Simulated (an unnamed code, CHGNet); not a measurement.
## Ladder of methods for the elastic constant C44 of zinc-blende AlSb

Reference value: 40.8 GPa (measured, temperature not stated, not corrected to a static lattice; as tabulated in Oses et al. (2018), arXiv:1811.08464).

```json
[
 {"level (code)": "CHGNet-r²SCAN", "value (GPa)": "18.7", "cell (Å³/atom)": "29.45"},
 {"level (code)": "LDA (unnamed code)", "value (GPa)": "?", "cell (Å³/atom)": "28.47"},
 {"level (code)": "PBE (unnamed code)", "value (GPa)": "36.6", "cell (Å³/atom)": "30.15"},
 {"level (code)": "PBEsol (unnamed code)", "value (GPa)": "37.0", "cell (Å³/atom)": "29.18"},
 {"level (code)": "PBEsol+SOC (unnamed code)", "value (GPa)": "36.8", "cell (Å³/atom)": "29.18"},
 {"level (code)": "RPBE (unnamed code)", "value (GPa)": "?", "cell (Å³/atom)": "30.91"},
 {"level (code)": "PBE-D3(BJ) (unnamed code)", "value (GPa)": "?", "cell (Å³/atom)": "29.06"},
 {"level (code)": "r²SCAN (unnamed code)", "value (GPa)": "41.2", "cell (Å³/atom)": "29.46"},
 {"level (code)": "r²SCAN+rVV10 (unnamed code)", "value (GPa)": "41.1", "cell (Å³/atom)": "29.19"},
 {"level (code)": "B3LYP (VWN-RPA form) (unnamed code)", "value (GPa)": "41.7", "cell (Å³/atom)": "30.36"},
 {"level (code)": "HSE06 (unnamed code)", "value (GPa)": "41.4", "cell (Å³/atom)": "29.35"},
 {"level (code)": "Hartree–Fock (unnamed code)", "value (GPa)": "?", "cell (Å³/atom)": "30.44"}
]
```

Question: What belongs in the gaps?

Answer: 
- LDA (unnamed code), value (GPa): 38.7
- RPBE (unnamed code), value (GPa): 36.0
- PBE-D3(BJ) (unnamed code), value (GPa): 37.9
- Hartree–Fock (unnamed code), value (GPa): 51.8

Differences against the reference: CHGNet-r²SCAN -54 %, LDA -5.1 %, PBE -10.3 %, PBEsol -9.3 %, PBEsol+SOC -9.8 %, RPBE -11.8 %, PBE-D3(BJ) -7.1 %, r²SCAN +1.0 %, r²SCAN+rVV10 +0.7 %, B3LYP (VWN-RPA form) +2.2 %, HSE06 +1.5 %, Hartree–Fock +27 %.

The reference's temperature isn't stated, so close values are not ranked against it. Off by more than 25 %, or 35 % on the side where a correction would as a rule narrow the miss (bounds picked here): CHGNet-r²SCAN (-54 %).

The measured value isn't corrected to a static lattice, so vibrations enter the comparison. A static lattice is as a rule stiffer than a warm one, by over a tenth in soft solids.  PBE-D3(BJ): the dispersion coefficients are held fixed in the derivatives. Each level is taken at its own relaxed cell. Cutoffs and k meshes differ between the levels. The unnamed code's density-functional and Hartree–Fock values are scalar-relativistic unless marked +SOC, with PAW data made under PBE.

Machine-learned potentials (CHGNet-r²SCAN) are trained on DFT data: a solid inside that data is no test of them.

Differences are worked out from the printed values.
